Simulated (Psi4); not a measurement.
# revPBE/cc-pVTZ run of NClO (nitrosyl chloride)

What is the vertical ionisation energy of NClO (nitrosyl chloride) at revPBE/cc-pVTZ? 

The results are computed with Psi4 1.11.

21 further runs of the same task are left out: 21 that didn't finish.

**The experiment to reproduce.**

From NIST CCCBDB, for the gas: dipole moment 1.9 D.

The runs below are set against these values where they give the same quantity.

## (1) The system as given

NClO: 3 atoms, total charge 0, spin state singlet. As SMILES, `O=NCl`. The shape is that of a PBE0-D4/def2-TZVP optimisation.

Bond lengths: O1–N2 1.127 Å, N2–Cl3 1.944 Å. Angles: O1–N2–Cl3 113.9°.

## (2) Energy and forces at revPBE/cc-pVTZ

Contents of input.in:

```
memory 2200 mb

molecule {
  0 1
  O      1.000080    -0.338330     0.513880
  N      0.052050    -0.599550    -0.035840
  Cl    -1.052130     0.937900    -0.478040
  units angstrom
  symmetry c1
  no_reorient
  no_com
}

set {
  basis                cc-pVTZ
  puream               true
  e_convergence        1e-09
  d_convergence        1e-08
  scf_type             pk
  dft_radial_points    99
  dft_spherical_points 590
}

E, wfn = gradient("revpbe", return_wfn=True)
oeprop(wfn, "MAYER_INDICES", "DIPOLE", "WIBERG_LOWDIN_INDICES")
```

The run is started by

```sh
$ psi4 -n 1 input.in input.out
```

input.out (excerpt; [...] marks lines left out):

```text
[...]
  Running in c1 symmetry.
[...]
  Nuclear repulsion =   86.249462462367376
[...]
  Multiplicity = 1
[...]
  Nalpha       = 16
  Nbeta        = 16
[...]
    Number of basis functions: 94
[...]
   @RKS iter   1:  -590.00985761645006   -2.00033e-01   3.99428e-03 DIIS/ADIIS
[...]
   @RKS iter  12:  -590.05933831054472   -1.59162e-12   2.04637e-09 DIIS
[...]
    Orbital Energies [Eh]
    ---------------------
    Doubly Occupied:
       1A   -100.708030     2A    -18.924790     3A    -14.204402
       4A     -9.180010     5A     -6.997908     6A     -6.991463
       7A     -6.988585     8A     -1.213102     9A     -0.757092
      10A     -0.631896    11A     -0.514288    12A     -0.510751
      13A     -0.477792    14A     -0.285703    15A     -0.274365
      16A     -0.262679
[...]
  @RKS Final Energy:  -590.05933831054472
   => Energetics <=
    Nuclear Repulsion Energy =             86.2494624623673758
    One-Electron Energy =                -983.7125848774592214
    Two-Electron Energy =                 350.8737519749457761
    DFT Exchange-Correlation Energy =     -43.4699678703985484
    Empirical Dispersion Energy =           0.0000000000000000
    VV10 Nonlocal Energy =                  0.0000000000000000
    Total Energy =                       -590.0593383105447174
[...]
  -Total Gradient:
     Atom            X                  Y                   Z
    ------   -----------------  -----------------  -----------------
       1       -0.042700899952    -0.008602304399    -0.024420116702
       2        0.031829582178     0.021021782378     0.019774123222
       3        0.010867454035    -0.012414474934     0.004644405609
[...]
 Multipole Moments:
 ------------------------------------------------------------------------------------
     Multipole            Electronic (a.u.)      Nuclear  (a.u.)        Total (a.u.)
 ------------------------------------------------------------------------------------
 L = 1.  Multiply by 2.5417464519 to convert [e a0] to [Debye]
 Dipole X            :         18.4823015          -17.9924982            0.4898033
 Dipole Y            :        -17.4927357           17.0846549           -0.4080808
 Dipole Z            :          8.2881681           -8.0625543            0.2256138
 Magnitude           :                                                    0.6762683
[...]
```

Wall time 20 s (1 thread of Intel Xeon Platinum 8488C (Sapphire Rapids), shared host); peak memory 0.96 GiB.

## (3) The doublet cation: the energy at U-revPBE/cc-pVTZ

Contents of clno.json:

```json
{
 "schema_name": "qcschema_input",
 "schema_version": 1,
 "molecule": {
  "schema_name": "qcschema_molecule",
  "schema_version": 2,
  "symbols": ["O", "N", "Cl"],
  "geometry": [1.8898773, -0.63935104, 0.97109246, 0.09836024, -1.1329853, -0.06772778, -1.98823755, 1.77237413, -0.90336468],
  "molecular_charge": 1,
  "molecular_multiplicity": 2,
  "fix_symmetry": "c1"
 },
 "driver": "energy",
 "model": {
  "method": "revpbe",
  "basis": "cc-pVTZ"
 },
 "keywords": {
  "reference": "uks",
  "puream": true,
  "e_convergence": 1e-09,
  "d_convergence": 1e-08,
  "scf_type": "pk",
  "dft_radial_points": 99,
  "dft_spherical_points": 590,
  "maxiter": 100,
  "scf_properties": ["QUADRUPOLE", "DIPOLE", "MULLIKEN_CHARGES"]
 }
}
```

The run is started by

```sh
$ psi4 --qcschema clno.json -n 1 --memory 2200MB
```

stdout (excerpt; [...] marks lines left out):

```text
[...]
  Running in c1 symmetry.
[...]
  Nuclear repulsion =   86.249462504847045
[...]
  Multiplicity = 2
[...]
  Nalpha       = 16
  Nbeta        = 15
[...]
    Number of basis functions: 94
[...]
   @UKS iter   1:  -589.63111313727131    1.78712e-01   2.43314e-03 ADIIS/DIIS
[...]
   @UKS iter  17:  -589.65153829544818   -1.25056e-12   1.42121e-09 DIIS
[...]
   @S^2 Observed:                7.570934262E-01
[...]
  @UKS Final Energy:  -589.65153829544818
   => Energetics <=
    Nuclear Repulsion Energy =             86.2494625048470454
    One-Electron Energy =                -973.2897622564192943
    Two-Electron Energy =                 340.4774352117959779
    DFT Exchange-Correlation Energy =     -43.0886737556719837
    Empirical Dispersion Energy =           0.0000000000000000
    VV10 Nonlocal Energy =                  0.0000000000000000
    Total Energy =                       -589.6515382954481765
[...]
 Multipole Moments:
 ------------------------------------------------------------------------------------
     Multipole            Electronic (a.u.)      Nuclear  (a.u.)        Total (a.u.)
 ------------------------------------------------------------------------------------
 L = 1.  Multiply by 2.5417464519 to convert [e a0] to [Debye]
 Dipole X            :         -0.3895430            0.7519124            0.3623694
 Dipole Y            :          0.2918210           -0.5940577           -0.3022367
 Dipole Z            :          0.0000000           -0.0000000            0.0000000
 Magnitude           :                                                    0.4718672
 L = 2.  Multiply by 1.3450342976 to convert [e a0^2] to [Debye ang]
 Quadrupole XX       :       -116.1866012          104.6605150          -11.5260862
 Quadrupole XY       :         63.8375998          -66.7119080           -2.8743082
[...]
  Mulliken Charges: (a.u.)
   Center  Symbol    Alpha    Beta     Spin     Total
       1     O     3.95272  3.76679  0.18592  0.28049
       2     N     3.42089  3.26937  0.15152  0.30974
       3    CL     8.62640  7.96384  0.66256  0.40977
   Total alpha = 16.00000, Total beta = 15.00000, Total charge =  1.00000
[...]
```

The result, in JSON:

```text
{
 "driver": "energy",
 "model": {
  "method": "revpbe",
  "basis": "cc-pVTZ"
 },
 "success": true,
 "return_result": -589.6515382954482,
 "properties": {
  "calcinfo_nbasis": 94,
  "calcinfo_nmo": 94,
  "calcinfo_nalpha": 16,
  "calcinfo_nbeta": 15,
  "calcinfo_natom": 3,
  "nuclear_repulsion_energy": 86.24946250484705,
  "return_energy": -589.6515382954482,
  "scf_one_electron_energy": -973.2897622564193,
  "scf_two_electron_energy": 340.477435211796,
  "scf_xc_energy": -43.088673755671984,
  "scf_dipole_moment": [0.3623694315439535, -0.3022366706160041, 3.017443931052962e-15],
  "scf_total_energy": -589.6515382954482,
  "scf_iterations": 17
 }
}
```

Wall time 15 s (1 thread of Intel Xeon Platinum 8488C (Sapphire Rapids), shared host); peak memory 0.96 GiB.

## (4) Results

Level: revPBE/cc-pVTZ.

| quantity | value |
| --- | --- |
| singlet NClO: total energy | -590.05934 Eh |
| singlet NClO: dipole moment | 1.72 D |
| singlet NClO: HOMO energy | -7.15 eV |
| singlet NClO: LUMO energy | -4.60 eV |
| singlet NClO: HOMO–LUMO gap | 2.55 eV |
| singlet NClO: largest force on an atom | 2.568 eV/Å |
| doublet cation: total energy | -589.65154 Eh |
| doublet cation: HOMO energy (highest over α and β) | -15.62 eV |
| doublet cation: LUMO energy (lowest over α and β) | -15.03 eV |
| doublet cation: ⟨S²⟩ | 0.757 |
| vertical ionisation energy (to the doublet cation) | 11.097 eV |

**Reading.** Removing an electron at fixed nuclei costs 11.10 eV (1071 kJ/mol). The largest force (singlet NClO) is 2.57 eV/Å: the shape isn't a stationary point for this species at this level. −ε(HOMO) before ionisation, 7.15 eV, is 3.95 eV below this ionisation energy. At revPBE/cc-pVTZ: Experiment gives 1.90 D for the dipole moment (NIST CCCBDB), so the computed value is 0.18 D (10 %) too low.
